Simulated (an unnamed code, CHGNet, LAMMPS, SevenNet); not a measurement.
How well does each level of theory give the surface energy (computed: mean of the (100), (110) and (111) faces) of bcc W?

Reference value: 3.27 J/m² (measured, temperature not stated, averaged over many facets (from liquid surface tension), our sources range from 3.27 to 3.68; as tabulated in Bhattarai et al. (2019), arXiv:1904.00263).

```json
[
 {"level (code)": "EAM W_zhou.eam.alloy (LAMMPS)", "value (J/m²)": "2.96"},
 {"level (code)": "Morse jacobson2022 (LAMMPS)", "value (J/m²)": "7.74"},
 {"level (code)": "CHGNet 0.3.0", "value (J/m²)": "2.71"},
 {"level (code)": "SevenNet-0", "value (J/m²)": "4.07"},
 {"level (code)": "LDA (unnamed code)", "value (J/m²)": "?"},
 {"level (code)": "PBE (unnamed code)", "value (J/m²)": "?"},
 {"level (code)": "PBEsol (unnamed code)", "value (J/m²)": "3.93"},
 {"level (code)": "r²SCAN (unnamed code)", "value (J/m²)": "3.92"}
]
```

Task: Complete the blanks.

Result: 
- LDA (unnamed code), value (J/m²): 4.01
- PBE (unnamed code), value (J/m²): 3.60

Differences against the reference: EAM W_zhou.eam.alloy -9.5 %, Morse jacobson2022 +137 %, CHGNet 0.3.0 -17.1 %, SevenNet-0 +24 %, LDA +23 %, PBE +10.1 %, PBEsol +20 %, r²SCAN +19.9 %.

Leaving aside Morse jacobson2022 (doubt noted below): The levels aren't ranked against this reference (sources at odds).

Density-functional levels without +SOC have no spin–orbit coupling. Computed faces are unreconstructed. Morse jacobson2022: pair potentials favour close packing, so symmetry can be all that holds this lattice. Each level is taken at its own relaxed cell. The unnamed code's density-functional and Hartree–Fock values are scalar-relativistic unless marked +SOC, with PAW data made under PBE.

Empirical potentials (EAM W_zhou.eam.alloy, Morse jacobson2022) are fitted to chosen data: where that held the value shown, agreement is built in, and what lay outside the fit can be far off. Machine-learned potentials (CHGNet 0.3.0, SevenNet-0) are trained on DFT data: a solid inside that data is no test of them.

Differences are worked out from the printed values.
